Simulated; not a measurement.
KTaO$_{3}$ (cubic perovskite, space group No. 221) is relaxed with the unnamed program at the LDA level (PAW). What lattice parameters of the conventional cell result?

a = 3.952 Å.

Is it a metal or does it have a gap at this level?

A gap of 2.13 eV, indirect.

Measured, for comparison: gap (eV) 3.64 [indirect; temperature not stated; as given in Burak Himmetoglu, Anderson Janotti, Journal of Physics Condensed Matter (2016), arXiv:1601.06205] against 2.13 (no spin–orbit coupling). The calculation is for a static lattice.

Space group Pm-3m (cubic perovskite). Symmetry was held in the LDA relaxation. No spin polarisation was allowed. Spin–orbit coupling is left out wherever it is not named.

Potentials: the later of the program's two PAW sets.
